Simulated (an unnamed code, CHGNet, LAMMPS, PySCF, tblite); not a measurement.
How well does each level of theory give the lattice parameter a of rock-salt LiF?

Reference value: 3.972 Å (measured, static lattice: zero-point anharmonic expansion removed, our sources range from 3.964 to 3.974; as tabulated in Mejia-Rodriguez and Trickey (2018), arXiv:1807.09216).

```tsv
level (code)	value (Å)
EIM (LAMMPS)	4.018
GFN2-xTB (tblite)	5.070
CHGNet 0.3.0	4.091
LDA (unnamed code)	?
PBE (unnamed code)	4.068
Hartree–Fock (unnamed code)	3.994
CCSD (PySCF)	?
```

**Question.** Complete the blanks.

**Answer.** 
- LDA (unnamed code), value (Å): 3.909
- CCSD (PySCF), value (Å): 4.007 ± 0.02

Errors against the reference: EIM +1.16 %, GFN2-xTB +28 %, CHGNet 0.3.0 +3.00 %, LDA -1.59 %, PBE +2.42 %, Hartree–Fock +0.55 %, CCSD +0.88 %.

Closest by printed value: Hartree–Fock (+0.55 %), though the bar of ±0.02 Å on CCSD leaves the order of these two open. Farthest off: GFN2-xTB (+28 %). Within 2 %: EIM, LDA, Hartree–Fock, CCSD.

A ± on a computed value is a rough bar: the spread of its extrapolation, a floor set from checks against published values, or a statistical error. GFN2-xTB: the cell moved over 20 % in volume from its start. GFN2-xTB: the method was fitted mainly to molecules. GFN2-xTB: the run uses a supercell at the zone centre in place of a k mesh. Cutoffs and k meshes differ between the levels. The unnamed code's density-functional and Hartree–Fock values are scalar-relativistic unless marked +SOC, with PAW data made under PBE.

Empirical potentials (EIM) are fitted to chosen data: where that held the value shown, agreement is built in, and what lay outside the fit can be far off. Machine-learned potentials (CHGNet 0.3.0) are trained on DFT data: a solid inside that data is no test of them.

Differences are worked out from the printed values.
